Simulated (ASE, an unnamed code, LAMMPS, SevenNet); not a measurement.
## How well does each level of theory give the vacancy formation energy of fcc Al?

Reference value: 0.66 eV (measured, not corrected to a static lattice, monovacancy; as tabulated in Garrity and Choudhary (2023), arXiv:2112.11585).

Problem. What do EAM Al_jnp.eam, EMT, SevenNet-0, PBE, HSE06 give, and how far is each from the reference?

Solution. 
```
level (code)             value (eV)  difference (eV)
-----------------------  ----------  ---------------
EAM Al_jnp.eam (LAMMPS)        1.16            +0.50
EMT (ASE)                      0.95            +0.29
SevenNet-0 (SevenNet)          0.59           -0.070
PBE (unnamed code)                   0.68           +0.020
HSE06 (unnamed code)                 1.04            +0.38
```

Leaving aside EAM Al_jnp.eam, EMT, HSE06, which can be fitted to such values or carry a doubt: With a margin of 0.20 eV (twice that across the reference) picked here for doubts on the reference and the settings, and for temperature and zero-point motion, these levels can't be ranked.

Sites in the supercell: EAM Al_jnp.eam 256, EMT 108, SevenNet-0 108, PBE 108, HSE06 108. HSE06: the k mesh is coarse. HSE06: hybrids on metals are sensitive to the k mesh and can open a false gap. Each level is taken at its own relaxed cell. The unnamed code's density-functional and Hartree–Fock values are scalar-relativistic unless marked +SOC, with PAW data made under PBE.

Empirical potentials (EAM Al_jnp.eam, EMT) are fitted to chosen data, which need not cover the solid at hand: agreement can be built in, and what lay outside the fit can be far off. Machine-learned potentials (SevenNet-0) are trained on DFT data, which may include these solids.

Differences are worked out from the printed values.

The unnamed code is a quantum-chemistry and plane-wave program.
